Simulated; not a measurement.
With plane-wave PAW LDA, ZrRu in the CsCl type structure (Pm-3m) relaxes to a = 3.209 Å. Its formation energy from the elements is -636 meV/atom, with no fitted shifts.

Electronic character: metallic (no gap).

An equation-of-state fit gives a bulk modulus of 210 GPa. The relaxed-ion elastic constants in GPa are C11 = 364, C12 = 132, C44 = 68.0. The elastic constants imply a Debye temperature near 387 K. The highest mode at Γ lies at 192 cm⁻¹.

Measured, for comparison: ΔH_f (eV/atom) -0.71 [room temperature; 298 K; as given in Amanda Wang, Ryan Kingsbury, Matthew McDermott et al., Scientific Reports (2021), doi:10.1038/s41598-021-94550-5] against -0.64. The calculation is for a static lattice.

The first step of the workflow began from a Materials Project structure, measured or hypothetical; the Crystallography Open Database files this formula in space group No. 221, but the cells were not matched. Its standing as an ambient phase is unchecked. The cell was relaxed with LDA under the symmetry of its start; of distortions, only those at the zone centre were tested. The run is not spin-polarised. As this level gives no gap, shear constants depend on the k-mesh and smearing (Fermi–Dirac, 0.1 eV here). As this level gives no gap, phonon frequencies hold no LO–TO term and depend on the k-mesh and smearing (Fermi–Dirac, 0.1 eV here). The references are the lowest solids computed at this level, not always the standard phases. Spin–orbit coupling is left out wherever it is not named.

Potentials: the later of the program's two PAW sets.
